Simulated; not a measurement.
# H₃O (doublet): correlated methods under varied settings at distance O1–H3 along a hydrogen transfer = 1.297 Å

What do other methods and options give for H₃O (doublet) at this geometry, and how long do they take?

Method: the settings change from run to run; program: unnamed code, Gaussian basis.

10 further runs of the same task are left out: 2 for a mislabelled method, 4 that didn't finish, 4 set aside as unsound or not needed.

### 1 What is computed

The geometry derives from fragments relaxed apart (PBE0/def2-TZVP) and kept rigid, so it is no stationary point. A hydrogen atom is moved between rigid fragments.

4 atoms, charge 0, spin multiplicity 2.

Atoms are counted from 1 here; the program's logs count them from 0.

Bond lengths: O1–H2 0.960 Å.

### 2 BCCD on ROHF/6-31G

Contents of in.yaml:

```yaml
crystal:
  periodic: [false, false, false]
  atoms:
    - {symbol: O, position_ang: [-0.170859, -0.049094, 0.000000]}
    - {symbol: H, position_ang: [-0.420169, 0.877481, 0.000000]}
    - {symbol: H, position_ang: [1.126141, -0.049094, 0.000000]}
    - {symbol: H, position_ang: [2.006141, -0.049094, 0.000000]}
basis:
  gaussian: {orbitals: 6-31G}
magnetization: {spin_polarized: false, initial_magnetization: 1}
correlation: {method: bccd, electrons: all, diis_vectors: 4}
accuracy: high
output: {forces: true}
```

Run with:

```sh
$ dft run in.yaml --threads 1 --pin off --events-out ev --progress --plain --max-ram 2393MiB
```

What it wrote, shortened:

```text
Functional definition: HF
  name "HF"
  cite "Fock, Z. Phys. 61, 126 (1930) doi:10.1007/BF01340294"
  parent pbe
[...]
282 factors; integrals over basis functions are off by at most 7.9e-9 eV
[...]
mean field -2080.05955068 eV, -76.4407785725 hartree, gradient 2.8e-8 eV, S^2 0.750000; 6 other end points of the search recorded, 0 dependent functions left out
[...]
determinant -2080.05955068 eV, -76.4407785725 hartree, with singles and doubles -2084.05973305 eV, -76.5877825632 hartree
determinant -2079.53483367 eV, -76.4214955782 hartree, with singles and doubles -2082.93601853 eV, -76.5464868161 hartree
reference -2080.05955068 eV, -76.4407785725 hartree; 6, 5 occupied and 9, 10 virtual orbitals, 282 factors
second order -3.32374466 eV of doubles, -0.10430771 eV of singles
cycle   1  -3.99990211 eV  change    2.8e-4 eV  update   1.6e-2
[...]
cycle  24  -3.99325866 eV  change   9.7e-11 eV  update  6.4e-10
[...]
Total energy: -2084.05280934 eV, -76.5875281216 hartree
Atom 0 at    -0.170859    -0.049094     0.000000 Å, force    -0.125892    -1.619632    -0.000000 eV/Å
Atom 1 at    -0.420169     0.877481     0.000000 Å, force    -0.272909     1.608443     0.000000 eV/Å
Atom 2 at     1.126141    -0.049094     0.000000 Å, force     0.853399    -0.140648     0.000000 eV/Å
Atom 3 at     2.006141    -0.049094     0.000000 Å, force    -0.454597     0.151838     0.000000 eV/Å
Dipole moment:     0.055189     0.404421    -0.000000 e Å
```

It took 0.69 s on 1 thread of Arm Neoverse V1, shared host.

From the report: correlation -3.9933 eV; largest double amplitude 0.08.

### 3 NEVPT2(7,4)/6-31G

Changes to in.yaml since step 2:

```diff
@@ -8,6 +8,4 @@
 basis:
-  gaussian: {orbitals: 6-31G}
+  gaussian: {orbitals: 6-31G, fitting: {mean_field: def2-universal-jkfit}, point_charges: [{charge: -1.00, position_ang: [6.233, 0.104, 0.832]}]}
 magnetization: {spin_polarized: false, initial_magnetization: 1}
-correlation: {method: bccd, electrons: all, diis_vectors: 4}
-accuracy: high
-output: {forces: true}
+correlation: {method: sc_nevpt2, electrons: all, active_space: {window: {electrons: 7, orbitals: 4}}}
```

The command is unchanged.

What it wrote:

```text
Functional definition: HF
  name "HF"
  cite "Fock, Z. Phys. 61, 126 (1930) doi:10.1007/BF01340294"
  parent pbe
  exchange = exact_x
  correlation = 0
131 factors; integrals over basis functions are off by at most 5.8e-2 eV
mean field evaluation 1: about -2077.7938 eV, gradient 2.7e1 eV
mean field evaluation 2: about -2078.6218 eV, gradient 2.4e1 eV
mean field evaluation 4: about -2079.9425 eV, gradient 1.8e0 eV
mean field evaluation 8: about -2080.0570 eV, gradient 5.9e-2 eV
mean field evaluation 16: about -2080.0540 eV, gradient 7.6e-1 eV
mean field -2080.05711338 eV, -76.4406890032 hartree, gradient 7.9e-7 eV, S^2 0.750000; 4 other end points of the search recorded, 0 dependent functions left out
reference -2080.05711338 eV, -76.4406890032 hartree; 6, 5 occupied and 9, 10 virtual orbitals, 131 factors
state -2080.05711338 eV, -76.4406890032 hartree
state -2080.05711338 eV, -76.4406890032 hartree; corrected -2083.33289530 eV, -76.5610717685 hartree
WARN: 3 active orbitals are nearly empty or full. The corrections depend on them more than the energy does, and are more stable in an active space without them
Total energy: -2083.33289530 eV, -76.5610717685 hartree
```

Wall time 0.12 s (1 thread of Arm Neoverse V1, shared host).

From the report: 4 determinants; active occupations 2.00, 2.00, 2.00, 1.00. The report marks this result as in doubt.

### 4 MRCISD+Q(5,5)/STO-3G

Contents of in.yaml:

```yaml
crystal:
  periodic: [false, false, false]
  atoms:
    - {symbol: O, position_ang: [-0.170859, -0.049094, 0.000000]}
    - {symbol: H, position_ang: [-0.420169, 0.877481, 0.000000]}
    - {symbol: H, position_ang: [1.126141, -0.049094, 0.000000]}
    - {symbol: H, position_ang: [2.006141, -0.049094, 0.000000]}
basis:
  gaussian: {orbitals: STO-3G}
magnetization: {spin_polarized: false, initial_magnetization: 1}
correlation: {method: fic_mrcisd_q, electrons: valence, active_space: {window: {electrons: 5, orbitals: 5}}}
accuracy: high
scf: {lower_state_search: full}
```

Launched as before.

What it wrote, shortened:

```text
Functional definition: HF
  name "HF"
  cite "Fock, Z. Phys. 61, 126 (1930) doi:10.1007/BF01340294"
  parent pbe
[...]
107 factors; integrals over basis functions are off by at most 4.3e-8 eV
[...]
mean field -2052.48206637 eV, -75.4273247167 hartree, gradient 6.7e-8 eV, S^2 0.750000; 9 other end points of the search recorded, 0 dependent functions left out
reference -2052.48206637 eV, -75.4273247167 hartree; 6, 5 occupied and 2, 3 virtual orbitals, 107 factors
state -2053.99723955 eV, -75.4830063040 hartree
contracted CI cycle   1: correlation 0.00000000 eV, 0.0000000000 hartree, residual 2.86e0 eV
contracted CI cycle   2: correlation -0.13429551 eV, -0.0049352688 hartree, residual 6.30e-1 eV
contracted CI cycle   3: correlation -0.14023136 eV, -0.0051534074 hartree, residual 1.47e-1 eV
contracted CI cycle   4: correlation -0.14060967 eV, -0.0051673100 hartree, residual 4.87e-2 eV
contracted CI cycle   5: correlation -0.14065022 eV, -0.0051688002 hartree, residual 1.49e-2 eV
contracted CI cycle   6: correlation -0.14065428 eV, -0.0051689495 hartree, residual 6.12e-3 eV
contracted CI cycle   7: correlation -0.14065516 eV, -0.0051689819 hartree, residual 3.15e-3 eV
contracted CI cycle   8: correlation -0.14065534 eV, -0.0051689886 hartree, residual 1.07e-3 eV
contracted CI cycle   9: correlation -0.14065536 eV, -0.0051689892 hartree, residual 3.08e-4 eV
contracted CI cycle  10: correlation -0.14065536 eV, -0.0051689893 hartree, residual 9.49e-5 eV
contracted CI cycle  11: correlation -0.14065536 eV, -0.0051689893 hartree, residual 2.04e-5 eV
state -2053.99723955 eV, -75.4830063040 hartree; corrected -2054.13827695 eV, -75.4881893331 hartree
Total energy: -2054.13827695 eV, -75.4881893331 hartree
```

It took 0.33 s on 1 thread of Arm Neoverse V1, shared host.

From the report: 100 determinants; active occupations 1.97, 1.96, 1.00, 0.04, 0.03.

### 5 CCSDT(Q)/6-31G

Contents of in.yaml:

```yaml
crystal:
  periodic: [false, false, false]
  atoms:
    - {symbol: O, position_ang: [-0.170859, -0.049094, 0.000000]}
    - {symbol: H, position_ang: [-0.420169, 0.877481, 0.000000]}
    - {symbol: H, position_ang: [1.126141, -0.049094, 0.000000]}
    - {symbol: H, position_ang: [2.006141, -0.049094, 0.000000]}
basis:
  gaussian: {orbitals: 6-31G}
magnetization: {spin_polarized: true, initial_magnetization: 1}
hamiltonian: {xc: {name: r2SCAN}}
correlation: {method: ccsdt_q, electrons: valence}
```

Same command.

What it wrote, shortened:

```text
Functional definition: r2SCAN
  name "r2SCAN"
  cite "Furness, Kaplan, Ning, Perdew & Sun, J. Phys. Chem. Lett. 11, 8208 (2020) doi:10.1021/acs.jpclett.0c02405"
  cite "Furness, Kaplan, Ning, Perdew & Sun, J. Phys. Chem. Lett. 11, 9248 (2020) doi:10.1021/acs.jpclett.0c03077"
  parent r2scan
[...]
269 factors; integrals over basis functions are off by at most 2.2e-8 eV
[...]
mean field -2090.69982154 eV, -76.8318013143 hartree, gradient 6.0e-6 eV, S^2 0.760013; 3 other end points of the search recorded, 0 dependent functions left out
1 core orbitals not correlated: weight in the atoms' cores, before any rotation towards them, 1.000 or more for the frozen orbitals, at most 0.000 for the correlated occupied ones
reference -2080.00125961 eV, -76.4386364151 hartree; 5, 4 occupied and 9, 10 virtual orbitals, 269 factors
second order -3.63158102 eV of doubles, -0.16941860 eV of singles
cycle   1  -3.81689401 eV  change   -1.4e-2 eV  update   5.0e-2
[...]
cycle  15  -4.07063073 eV  change   -9.2e-8 eV  update   4.6e-7
perturbative correction -0.01176965 eV, -0.0004325265 hartree
Total energy: -2084.08365998 eV, -76.5886618617 hartree
```

It took 3.1 s on 1 thread of Arm Neoverse V1, shared host.

From the report: ⟨S²⟩ of the determinant 0.760 (pure doublet: 0.75); correlation -4.0824 eV; T1 0.013; largest double amplitude 0.08. The orbitals are Kohn-Sham ones, so correlation energy and T1 don't compare with those on Hartree-Fock orbitals.

### 6 BCCD/6-31G*

Changes to in.yaml since step 5:

```diff
@@ -8,5 +8,5 @@
 basis:
-  gaussian: {orbitals: 6-31G}
-magnetization: {spin_polarized: true, initial_magnetization: 1}
-hamiltonian: {xc: {name: r2SCAN}}
-correlation: {method: ccsdt_q, electrons: valence}
+  gaussian: {orbitals: "6-31G*"}
+magnetization: {spin_polarized: false, initial_magnetization: 1}
+hamiltonian: {xc: {name: B3LYP}}
+correlation: {method: bccd, electrons: outside_noble_gas}
```

The command is unchanged.

What it wrote, shortened:

```text
Functional definition: B3LYP
  name "B3LYP"
  cite "Stephens, Devlin, Chabalowski & Frisch, J. Phys. Chem. 98, 11623 (1994) doi:10.1021/j100096a001"
  cite "Becke, Phys. Rev. A 38, 3098 (1988) doi:10.1103/PhysRevA.38.3098"
  cite "Lee, Yang & Parr, Phys. Rev. B 37, 785 (1988) doi:10.1103/PhysRevB.37.785"
  cite "Vosko, Wilk & Nusair, Can. J. Phys. 58, 1200 (1980) doi:10.1139/p80-159"
[...]
221 factors; integrals over basis functions are off by at most 1.0e-3 eV
[...]
mean field -2092.26186326 eV, -76.8892052886 hartree, gradient 3.4e-6 eV, S^2 0.750000; 3 other end points of the search recorded, 0 dependent functions left out
[...]
1 core orbitals not correlated: weight in the atoms' cores, before any rotation towards them, 1.000 or more for the frozen orbitals, at most 0.000 for the correlated occupied ones
reference -2080.19763376 eV, -76.4458530322 hartree; 5, 4 occupied and 15, 16 virtual orbitals, 221 factors
second order -5.31359952 eV of doubles, -0.34968381 eV of singles
cycle   1  -5.74230943 eV  change   -7.3e-2 eV  update   5.5e-2
[...]
cycle  11  -5.93372638 eV  change   -2.8e-6 eV  update   7.7e-6
Total energy: -2086.13136015 eV, -76.6639134548 hartree
```

Run time: 0.96 s. Hardware: 1 thread of Arm Neoverse V1, shared host.

From the report: correlation -5.9337 eV; largest double amplitude 0.07.

### 7 CCSDT(Q)/B on UHF/def2-mTZVP

Contents of in.yaml:

```yaml
crystal:
  periodic: [false, false, false]
  atoms:
    - {symbol: O, position_ang: [-0.170859, -0.049094, 0.000000]}
    - {symbol: H, position_ang: [-0.420169, 0.877481, 0.000000]}
    - {symbol: H, position_ang: [1.126141, -0.049094, 0.000000]}
    - {symbol: H, position_ang: [2.006141, -0.049094, 0.000000]}
basis:
  gaussian: {orbitals: def2-mTZVP}
magnetization: {spin_polarized: true, initial_magnetization: 1}
correlation: {method: ccsdt_q_b, electrons: outside_noble_gas}
accuracy: high
```

Same command.

What it wrote, shortened:

```text
Functional definition: HF
  name "HF"
  cite "Fock, Z. Phys. 61, 126 (1930) doi:10.1007/BF01340294"
  parent pbe
[...]
581 factors; integrals over basis functions are off by at most 3.7e-9 eV
[...]
mean field -2081.88303156 eV, -76.5077902589 hartree, gradient 2.0e-8 eV, S^2 0.799131; 6 other end points of the search recorded, 0 dependent functions left out
determinant -2081.88303156 eV, -76.5077902589 hartree, with singles and doubles -2087.83041972 eV, -76.7263527425 hartree
determinant -2081.10025144 eV, -76.4790236201 hartree, with singles and doubles -2086.51560592 eV, -76.6780342266 hartree
1 core orbitals not correlated: weight in the atoms' cores, before any rotation towards them, 1.000 or more for the frozen orbitals, at most 0.000 for the correlated occupied ones
reference -2081.88303156 eV, -76.5077902589 hartree; 5, 4 occupied and 27, 28 virtual orbitals, 581 factors
second order -5.35450146 eV of doubles, -0.00000000 eV of singles
cycle   1  -5.60334721 eV  change   -2.5e-1 eV  update   7.5e-2
[...]
cycle  28  -6.11198337 eV  change  -6.4e-10 eV  update  2.3e-10
perturbative correction -0.01093484 eV, -0.0004018478 hartree
Total energy: -2088.00594977 eV, -76.7328033529 hartree
```

Wall time 16 s (1 thread of Arm Neoverse V1, shared host); peak memory 0.28 GiB.

From the report: ⟨S²⟩ of the determinant 0.799 (pure doublet: 0.75); correlation -6.1229 eV; T1 0.032; largest double amplitude 0.06.

### 8 CCSDT(Q) on UHF/6-31G

Changes to in.yaml since step 7:

```diff
@@ -8,5 +8,6 @@
 basis:
-  gaussian: {orbitals: def2-mTZVP}
+  gaussian: {orbitals: 6-31G}
 magnetization: {spin_polarized: true, initial_magnetization: 1}
-correlation: {method: ccsdt_q_b, electrons: outside_noble_gas}
+correlation: {method: ccsdt_q, electrons: all}
 accuracy: high
+output: {forces: true}
```

The command is unchanged.

What it wrote, shortened:

```text
Functional definition: HF
  name "HF"
  cite "Fock, Z. Phys. 61, 126 (1930) doi:10.1007/BF01340294"
  parent pbe
[...]
282 factors; integrals over basis functions are off by at most 7.9e-9 eV
[...]
mean field -2080.32366796 eV, -76.4504847035 hartree, gradient 1.7e-8 eV, S^2 0.792116; 6 other end points of the search recorded, 0 dependent functions left out
determinant -2080.32366796 eV, -76.4504847035 hartree, with singles and doubles -2084.06481079 eV, -76.5879691667 hartree
determinant -2079.57677968 eV, -76.4230370656 hartree, with singles and doubles -2082.93603758 eV, -76.5464875164 hartree
reference -2080.32366796 eV, -76.4504847035 hartree; 6, 5 occupied and 9, 10 virtual orbitals, 282 factors
second order -3.24659035 eV of doubles, -0.00000000 eV of singles
cycle   1  -3.46711241 eV  change   -2.2e-1 eV  update   5.9e-2
[...]
cycle  25  -3.78478419 eV  change   7.1e-10 eV  update  2.6e-10
perturbative correction -0.00990470 eV, -0.0003639909 hartree
[...]
Total energy: -2084.11835684 eV, -76.5899369478 hartree
Atom 0 at    -0.170859    -0.049094     0.000000 Å, force    -0.063300    -1.692616    -0.000000 eV/Å
Atom 1 at    -0.420169     0.877481     0.000000 Å, force    -0.291766     1.681550     0.000000 eV/Å
Atom 2 at     1.126141    -0.049094     0.000000 Å, force     0.738614    -0.141812    -0.000000 eV/Å
Atom 3 at     2.006141    -0.049094     0.000000 Å, force    -0.383548     0.152878     0.000000 eV/Å
Dipole moment:     0.057439     0.401951    -0.000000 e Å
```

It took 11 s on 1 thread of Arm Neoverse V1, shared host.

From the report: ⟨S²⟩ of the determinant 0.792 (pure doublet: 0.75); correlation -3.7947 eV; T1 0.022; largest double amplitude 0.08.

### 9 All runs side by side

Where basis and cores are those of an earlier FCI/6-31G run (-2084.0939 eV), and the state is the same kind, the miss against it is given. † marks a result that the program doubts.

```csv
level,correlated,functions,energy (eV),from FCI (meV),time
BCCD on ROHF/6-31G,all,15,-2084.0528,,0.69 s
"NEVPT2(7,4)/6-31G (beside a point charge) †",all,15,-2083.3329,,0.12 s
"MRCISD+Q(5,5)/STO-3G",valence,8,-2054.1383,,0.33 s
CCSDT(Q)/6-31G (on r2SCAN orbitals),valence,15,-2084.0837,10.2,3.1 s
BCCD/6-31G* (on B3LYP orbitals),outside noble gas,21,-2086.1314,,0.96 s
CCSDT(Q)/B on UHF/def2-mTZVP,outside noble gas,33,-2088.0059,,16 s
CCSDT(Q) on UHF/6-31G,all,15,-2084.1184,,11 s
```

### 10 What came out

| quantity | value |
| --- | --- |
| runs | 7 |
| quickest | NEVPT2(7,4)/6-31G (beside a point charge) †, 0.12 s |
| slowest | CCSDT(Q)/B on UHF/def2-mTZVP, 16 s |

**Reading.** Total energies in different bases, with other cores or another treatment of relativity can't be set against each other. CCSDT(Q)/B on UHF/def2-mTZVP took 129 times as long as NEVPT2(7,4)/6-31G (beside a point charge) †; the jobs differ in more than the method. Cores frozen from Kohn-Sham orbitals shift the total energy.
